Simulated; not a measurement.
According to the unnamed program at the PBEsol level (PAW), K$_{2}$S in the anti-fluorite structure (Fm-3m) relaxes to a = 7.336 Å. K has 4 nearest neighbours from 3.18 Å (tetrahedral); S has 8 nearest neighbours from 3.18 Å (cubic). Its formation energy from the elements is -1.08 eV/atom, with no fitted shifts.

The Kohn–Sham gap is 2.35 eV (indirect). The valence maximum lies at X and the conduction minimum at Γ. HSE06 on the same cell gives 3.39 eV. Electrons at the band edge weigh 0.35 mₑ (isotropic).

The bulk modulus is 200 kbar. The relaxed-ion elastic constants in GPa are C11 = 36.1, C12 = 12.0, C44 = 9.0. The elastic constants imply a Debye temperature near 241 K. Perturbation theory gives ε∞ = 3.16. Born charges are K +0.97, S -1.93 e. Bader charges are K +0.75, S -1.50 e.

Measured, for comparison: a (Å) 7.391 [temperature not stated; as given in Syrotyuk, Shved, Condensed Matter Physics (2015), arXiv:1510.06546] against 7.336; ΔH_f (eV/atom) -1.31 [room temperature; 298 K; as given in Yubo Zhang, Daniil A. Kitchaev, Julia Yang et al., npj Computational Materials (2018), doi:10.1038/s41524-018-0065-z] against -1.08. The calculation is for a static lattice.

The cell was relaxed with PBEsol under the symmetry of its start. The references are the lowest solids computed at this level, not always the standard phases.

Potentials: the later of the program's two PAW sets.
